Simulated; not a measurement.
# C4H7N: single points with varied inputs, part 2 of 2

Gaussian basis; the settings change from run to run. The steps go on from the part before.

## 7. RPA/cc-pVTZ

Set apart from the defaults: the search for lower states set to off.

Input file in.yaml:

```yaml
crystal:
  periodic: [false, false, false]
  atoms:
    - {symbol: C, position_ang: [-0.913397, 1.987435, -0.915853]}
    - {symbol: C, position_ang: [-0.285904, 1.018609, -0.581957]}
    - {symbol: C, position_ang: [0.448012, -0.189335, -0.188817]}
    - {symbol: C, position_ang: [0.528948, -0.307932, 1.326843]}
    - {symbol: N, position_ang: [-0.109862, -1.416955, -0.747182]}
    - {symbol: H, position_ang: [-1.466636, 2.847093, -1.211838]}
    - {symbol: H, position_ang: [1.468296, -0.096805, -0.578682]}
    - {symbol: H, position_ang: [1.112565, -1.190877, 1.590545]}
    - {symbol: H, position_ang: [-0.472034, -0.409630, 1.753598]}
    - {symbol: H, position_ang: [0.992685, 0.577542, 1.763056]}
    - {symbol: H, position_ang: [-0.162683, -1.343927, -1.756424]}
    - {symbol: H, position_ang: [-1.063090, -1.530416, -0.419087]}
basis:
  gaussian: {orbitals: cc-pVTZ}
hamiltonian: {xc: {name: HF}}
correlation: {method: rpa}
scf: {lower_state_search: off}
```

The run is started by

```console
dft run in.yaml --threads 4 --pin off --events-out ev --progress --plain --max-ram 10444MiB
```

The program printed, shortened:

```text
Functional definition: HF
  name "HF"
  cite "Fock, Z. Phys. 61, 126 (1930) doi:10.1007/BF01340294"
  parent pbe
[...]
1406 factors; integrals over basis functions are off by at most 1.3e-3 eV
[...]
mean field -5714.42276747 eV, -210.0011633295 hartree, gradient 2.4e-6 eV, S^2 0.000000; 0 other end points of the search recorded, 0 dependent functions left out
5 core orbitals not correlated: weight in the atoms' cores, before any rotation towards them, 1.000 or more for the frozen orbitals, at most 0.000 for the correlated occupied ones
reference -5714.42276747 eV, -210.0011633295 hartree; 14, 14 occupied and 229, 229 virtual orbitals, 1406 factors
Total energy: -5742.37377869 eV, -211.0283440462 hartree
Checks for a lower state left out: stability, starts, cluster_reference, orbital_swaps, neighbouring_geometries, increment
```

Run time: 2.4 s. Hardware: 4 threads of Arm Neoverse V2, shared host; peak memory 0.58 GiB.

## 8. wPBEh/cc-pVTZ

Options: multiplicity 3, atoms shaken by 0.03 Å.

Input file in.yaml:

```yaml
crystal:
  periodic: [false, false, false]
  atoms:
    - {symbol: C, position_ang: [-0.911246, 1.991939, -0.909464]}
    - {symbol: C, position_ang: [-0.281050, 1.046676, -0.575415]}
    - {symbol: C, position_ang: [0.444154, -0.215845, -0.184172]}
    - {symbol: C, position_ang: [0.483172, -0.299591, 1.350533]}
    - {symbol: N, position_ang: [-0.105783, -1.336483, -0.704563]}
    - {symbol: H, position_ang: [-1.439649, 2.856816, -1.200809]}
    - {symbol: H, position_ang: [1.454850, -0.100033, -0.553404]}
    - {symbol: H, position_ang: [1.092219, -1.169599, 1.558669]}
    - {symbol: H, position_ang: [-0.434657, -0.391902, 1.728015]}
    - {symbol: H, position_ang: [0.906459, 0.556021, 1.799464]}
    - {symbol: H, position_ang: [-0.125207, -1.380617, -1.797003]}
    - {symbol: H, position_ang: [-1.035094, -1.541719, -0.443740]}
basis:
  gaussian: {orbitals: cc-pVTZ}
magnetization: {spin_polarized: true, initial_magnetization: 2}
hamiltonian: {xc: {name: wPBEh}}
output: {forces: true}
```

Launched as before.

The program printed, shortened:

```text
Functional definition: wPBEh
  name "wPBEh"
  cite "Heyd, Scuseria & Ernzerhof, J. Chem. Phys. 118, 8207 (2003) doi:10.1063/1.1564060"
  cite "Krukau, Vydrov, Izmaylov & Scuseria, J. Chem. Phys. 125, 224106 (2006) doi:10.1063/1.2404663"
  cite "Heyd & Scuseria, J. Chem. Phys. 120, 7274 (2004) doi:10.1063/1.1668634"
  cite "Ernzerhof & Perdew, J. Chem. Phys. 109, 3313 (1998) doi:10.1063/1.476928"
  cite "Perdew, Burke & Ernzerhof, Phys. Rev. Lett. 77, 3865 (1996) doi:10.1103/PhysRevLett.77.3865"
  parent pbe
[...]
1290 factors; their error is unknown
112 factors; integrals over basis functions are off by at most 3.6e-7 eV
[...]
mean field -5739.26980944 eV, -210.9142752802 hartree, gradient 9.6e-8 eV, S^2 2.008825; 4 other end points of the search recorded, 0 dependent functions left out
[...]
Atom 2 at     0.444154    -0.215845    -0.184172 Å, force     0.182287     5.256091     1.496453 eV/Å
Atom 3 at     0.483172    -0.299591     1.350533 Å, force     3.308422    -0.603282    -2.355614 eV/Å
Atom 4 at    -0.105783    -1.336483    -0.704563 Å, force    -0.604787    -3.974554    -4.995254 eV/Å
Atom 5 at    -1.439649     2.856816    -1.200809 Å, force     0.051681     0.300647     0.048988 eV/Å
Atom 6 at     1.454850    -0.100033    -0.553404 Å, force     0.514747    -0.182798    -0.096745 eV/Å
Atom 7 at     1.092219    -1.169599     1.558669 Å, force     0.024778    -0.264930     0.487925 eV/Å
Atom 8 at    -0.434657    -0.391902     1.728015 Å, force    -3.824585    -0.664262     1.456460 eV/Å
Atom 9 at     0.906459     0.556021     1.799464 Å, force     0.739493     1.043552     0.305356 eV/Å
Atom 10 at    -0.125207    -1.380617    -1.797003 Å, force     0.314918     0.250021     2.754984 eV/Å
Atom 11 at    -1.035094    -1.541719    -0.443740 Å, force    -1.133006    -0.010195     0.672501 eV/Å
Dipole moment:    -0.081326    -0.126387    -0.058082 e Å
```

Run time: 24 s. Hardware: 4 threads of Arm Neoverse V2, shared host; peak memory 1.1 GiB.

Largest force 14.915 eV/Å, dipole 0.77 D, ⟨S²⟩ 2.009.

## 9. revPBE/cc-pVDZ

Set apart from the defaults: charge +1, multiplicity 2, density fitting with def2-universal-jkfit, a point charge of -1.00 e beside it.

Input file in.yaml:

```yaml
crystal:
  periodic: [false, false, false]
  atoms:
    - {symbol: C, position_ang: [-0.913397, 1.987435, -0.915853]}
    - {symbol: C, position_ang: [-0.285904, 1.018609, -0.581957]}
    - {symbol: C, position_ang: [0.448012, -0.189335, -0.188817]}
    - {symbol: C, position_ang: [0.528948, -0.307932, 1.326843]}
    - {symbol: N, position_ang: [-0.109862, -1.416955, -0.747182]}
    - {symbol: H, position_ang: [-1.466636, 2.847093, -1.211838]}
    - {symbol: H, position_ang: [1.468296, -0.096805, -0.578682]}
    - {symbol: H, position_ang: [1.112565, -1.190877, 1.590545]}
    - {symbol: H, position_ang: [-0.472034, -0.409630, 1.753598]}
    - {symbol: H, position_ang: [0.992685, 0.577542, 1.763056]}
    - {symbol: H, position_ang: [-0.162683, -1.343927, -1.756424]}
    - {symbol: H, position_ang: [-1.063090, -1.530416, -0.419087]}
basis:
  gaussian: {orbitals: cc-pVDZ, fitting: {mean_field: def2-universal-jkfit}, point_charges: [{charge: -1.00, position_ang: [4.812, -0.701, -0.908]}]}
total_charge: 1
magnetization: {spin_polarized: true, initial_magnetization: 1}
hamiltonian: {xc: {name: revPBE}}
output: {forces: true}
```

Same command.

The program printed, shortened:

```text
Functional definition: revPBE
  name "revPBE"
  cite "Zhang & Yang, Phys. Rev. Lett. 80, 890 (1998) doi:10.1103/PhysRevLett.80.890"
  cite "Perdew, Burke & Ernzerhof, Phys. Rev. Lett. 77, 3865 (1996) doi:10.1103/PhysRevLett.77.3865"
[...]
503 factors; integrals over basis functions are off by at most 2.3e-1 eV
[...]
mean field -5742.57708540 eV, -211.0358154298 hartree, gradient 4.4e-6 eV, S^2 0.753746; 6 other end points of the search recorded, 0 dependent functions left out
[...]
reference -5742.57712735 eV, -211.0358169717 hartree; 19, 18 occupied and 86, 87 virtual orbitals, 503 factors
Total energy: -5742.57712735 eV, -211.0358169717 hartree
Atom 0 at    -0.913397     1.987435    -0.915853 Å, force    -1.826964     2.600044    -1.044608 eV/Å
Atom 1 at    -0.285904     1.018609    -0.581957 Å, force     1.736197    -3.975536     0.480715 eV/Å
Atom 2 at     0.448012    -0.189335    -0.188817 Å, force     1.404927     0.451982     1.335595 eV/Å
Atom 3 at     0.528948    -0.307932     1.326843 Å, force    -0.195722    -0.126897     0.052692 eV/Å
Atom 4 at    -0.109862    -1.416955    -0.747182 Å, force    -0.881136     1.871808    -0.511453 eV/Å
Atom 5 at    -1.466636     2.847093    -1.211838 Å, force    -0.321416     0.686546    -0.128206 eV/Å
Atom 6 at     1.468296    -0.096805    -0.578682 Å, force     0.801584     0.042412    -0.282207 eV/Å
Atom 7 at     1.112565    -1.190877     1.590545 Å, force     0.451633    -0.369451     0.113235 eV/Å
Atom 8 at    -0.472034    -0.409630     1.753598 Å, force    -0.544239    -0.008602     0.269663 eV/Å
Atom 9 at     0.992685     0.577542     1.763056 Å, force     0.352083     0.382338     0.186998 eV/Å
Atom 10 at    -0.162683    -1.343927    -1.756424 Å, force     0.402863    -0.621294    -1.189139 eV/Å
Atom 11 at    -1.063090    -1.530416    -0.419087 Å, force    -0.785871    -0.991392     0.652206 eV/Å
Dipole moment:    -0.061685    -0.173729    -0.429732 e Å
```

It took 2.8 s on 4 threads of Arm Neoverse V2, shared host.

Largest force 4.365 eV/Å, ⟨S²⟩ 0.754.

## 10. B2GP-PLYP/def2-SVP

Options: charge -1, multiplicity 2, atoms shaken by 0.08 Å.

Input file in.yaml:

```yaml
crystal:
  periodic: [false, false, false]
  atoms:
    - {symbol: C, position_ang: [-1.052079, 2.113395, -0.885687]}
    - {symbol: C, position_ang: [-0.332320, 1.071706, -0.714191]}
    - {symbol: C, position_ang: [0.324068, -0.152759, -0.279756]}
    - {symbol: C, position_ang: [0.391616, -0.244915, 1.363574]}
    - {symbol: N, position_ang: [-0.020641, -1.372650, -0.815575]}
    - {symbol: H, position_ang: [-1.403205, 2.720743, -1.295287]}
    - {symbol: H, position_ang: [1.559573, -0.049335, -0.584846]}
    - {symbol: H, position_ang: [1.169124, -1.046734, 1.545781]}
    - {symbol: H, position_ang: [-0.478056, -0.341678, 1.748171]}
    - {symbol: H, position_ang: [0.874784, 0.519613, 1.863210]}
    - {symbol: H, position_ang: [-0.081838, -1.333834, -1.722118]}
    - {symbol: H, position_ang: [-0.991679, -1.568532, -0.297332]}
basis:
  gaussian: {orbitals: def2-SVP}
total_charge: -1
magnetization: {spin_polarized: true, initial_magnetization: 1}
hamiltonian: {xc: {name: B2GP-PLYP}}
output: {forces: true}
```

Launched as before.

The program printed, shortened:

```text
Functional definition: B2GP-PLYP
  name "B2GP-PLYP"
  cite "Karton, Tarnopolsky, Lamère, Schatz & Martin, J. Phys. Chem. A 112, 12868 (2008) doi:10.1021/jp801805p"
  cite "Becke, Phys. Rev. A 38, 3098 (1988) doi:10.1103/PhysRevA.38.3098"
  cite "Lee, Yang & Parr, Phys. Rev. B 37, 785 (1988) doi:10.1103/PhysRevB.37.785"
[...]
1085 factors; integrals over basis functions are off by at most 1.3e-3 eV
[...]
mean field -5722.23705455 eV, -210.2883330831 hartree, gradient 6.5e-7 eV, S^2 0.760942; 2 other end points of the search recorded, 0 dependent functions left out
5 core orbitals not correlated: weight in the atoms' cores, before any rotation towards them, 1.000 or more for the frozen orbitals, at most 0.000 for the correlated occupied ones
reference -5722.23717879 eV, -210.2883376490 hartree; 15, 14 occupied and 85, 86 virtual orbitals, 1085 factors
[...]
Atom 2 at     0.324068    -0.152759    -0.279756 Å, force     2.801139     5.350967     2.240537 eV/Å
Atom 3 at     0.391616    -0.244915     1.363574 Å, force     7.199903    -1.822624    -5.802773 eV/Å
Atom 4 at    -0.020641    -1.372650    -0.815575 Å, force    -3.176815    -3.253210     8.239151 eV/Å
Atom 5 at    -1.403205     2.720743    -1.295287 Å, force    -9.345098    17.838697   -11.915202 eV/Å
Atom 6 at     1.559573    -0.049335    -0.584846 Å, force    -0.767704    -0.382176     0.754410 eV/Å
Atom 7 at     1.169124    -1.046734     1.545781 Å, force    -1.001760    -0.315119     0.209895 eV/Å
Atom 8 at    -0.478056    -0.341678     1.748171 Å, force    -6.814330    -1.405817     2.876365 eV/Å
Atom 9 at     0.874784     0.519613     1.863210 Å, force     1.003985     2.774025     0.525352 eV/Å
Atom 10 at    -0.081838    -1.333834    -1.722118 Å, force    -1.071941     0.265113    -6.694241 eV/Å
Atom 11 at    -0.991679    -1.568532    -0.297332 Å, force     2.303566     0.056738    -2.380015 eV/Å
Dipole moment:    -0.237889    -0.563285     0.046198 e Å
```

Wall time 9 s (4 threads of Arm Neoverse V2, shared host).

Largest force 23.951 eV/Å, ⟨S²⟩ 0.761.

## 11. The runs in one table

```csv
level,charge,multiplicity,geometry,functions,energy (eV),time
revPBE/cc-pVDZ,0,1,"relaxed, point charge",105,-5749.431,1.4 s
B3LYP/6-31++G**,0,1,relaxed,137,-5751.141,1.8 s
wB97X/6-31++G**,1,2,relaxed,137,-5739.380,17 s
r2SCAN/def2-TZVPP,0,1,relaxed,253,-5748.857,15 s
wB97/aug-cc-pVTZ,0,1,relaxed,391,-5751.141,13 s
RPA/cc-pVTZ,0,1,relaxed,248,-5742.374,2.4 s
wPBEh/cc-pVTZ,0,3,shaken,248,-5739.270,24 s
revPBE/cc-pVDZ,1,2,"relaxed, point charge",105,-5742.577,2.8 s
B2GP-PLYP/def2-SVP,-1,2,shaken,105,-5730.458,9 s
```

## 12. Summary of results

The summary covers parts 1 to 2.

| quantity | value |
| --- | --- |
| runs | 9 |
| quickest | revPBE/cc-pVDZ, 1.4 s |
| slowest | wPBEh/cc-pVTZ, 24 s |
| spread of total energies, same state and geometry | 8.8 eV |
| dipole, same state and geometry | 0.72 to 0.78 D |

**Reading.** wPBEh/cc-pVTZ took 16 times as long as revPBE/cc-pVDZ. The jobs differ in tasks and options as well as level. The totals spread over 9 eV; they can't be compared across methods or bases. At the PBE0-D4/def2-TZVP geometry and in the same state, the sound runs without point charges leave forces up to 0.99 eV/Å (B3LYP/6-31++G**).
